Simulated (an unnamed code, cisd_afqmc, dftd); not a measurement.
Reaction: C2H6S (SMILES CSC) → C2H6S (SMILES C(S)C)
Each species at its own B3LYP-D3(BJ)/def2-TZVP minimum (unnamed code), one conformer. Ethanethiol is taken as the anti (Cs) conformer. The gauche form lies slightly lower and dominates the gas that is measured, so every computed value and error below holds a positive shift that is not the method's own.

Quantity: isomerisation energy (enthalpy at 298 K, B3LYP-D3(BJ) rigid-rotor harmonic-oscillator terms), in kcal/mol. Radicals and triplets start from unrestricted determinants; spin-orbit coupling is neglected. Correlated methods leave the cores frozen. Rows without X2C or -DK are non-relativistic. AFQMC is phaseless with a CISD trial state; ± is one standard error, without the phaseless bias. Outlying blocks are dropped, and bars are widened where a walk drifts. Over all cases where full CI ran beside it in this data, AFQMC minus full CI had a median of +0.1 mEh and passed +0.4 mEh in a tenth of the cases. CBS(X,Y): correlation extrapolated as X^-3, Hartree-Fock from the larger set. A bracket is a step between two methods taken in the basis named. The functionals are non-relativistic, so their misses hold any scalar relativity. Double hybrids freeze cores in their MP2 part. 'core' is core correlation in cc-pwCVTZ (1s frozen past Ne), 'X2C' scalar relativity in cc-pVTZ-DK, both at CCSD(T).

From measured enthalpies of formation at 298 K: -2.2 kcal/mol (G2/97 table in ASE (Curtiss et al.)). The calculations leave out spin-orbit terms.

```json
[
 {"level": "r2SCAN-D4/def2-TZVPD", "program": "unnamed code + dftd4", "isomerisation energy (kcal/mol)": "-1.2", "error against that value": "1.0"},
 {"level": "wB97M-V/def2-TZVPD", "program": "unnamed code", "isomerisation energy (kcal/mol)": "-1.6", "error against that value": "0.6"},
 {"level": "B2GP-PLYP-D4/def2-TZVPD", "program": "unnamed code + dftd4", "isomerisation energy (kcal/mol)": "-1.6", "error against that value": "0.6"},
 {"level": "MP2/cc-pV(T+d)Z", "program": "unnamed code", "isomerisation energy (kcal/mol)": "-1.9", "error against that value": "0.3"},
 {"level": "CCSDT(Q)/cc-pV(D+d)Z", "program": "unnamed code", "isomerisation energy (kcal/mol)": "-3.6", "error against that value": "-1.4"},
 {"level": "AFQMC/CISD/cc-pV(D+d)Z", "program": "cisd_afqmc", "isomerisation energy (kcal/mol)": "-4.1 ± 0.4", "error against that value": "-1.9"},
 {"level": "CCSD(T)/CBS(cc-pV(T+d)Z,cc-pV(Q+d)Z) + [AFQMC/CISD - CCSD(T)]/cc-pV(D+d)Z + core + X2C", "program": "unnamed code + cisd_afqmc", "isomerisation energy (kcal/mol)": "-2.2 ± 0.4", "error against that value": "0.0"},
 {"level": "CCSD(T)/CBS(cc-pV(T+d)Z,cc-pV(Q+d)Z) + [CCSDT(Q) - CCSD(T)]/cc-pV(D+d)Z + core + X2C", "program": "unnamed code", "isomerisation energy (kcal/mol)": "-1.7", "error against that value": "0.5"}
]
```
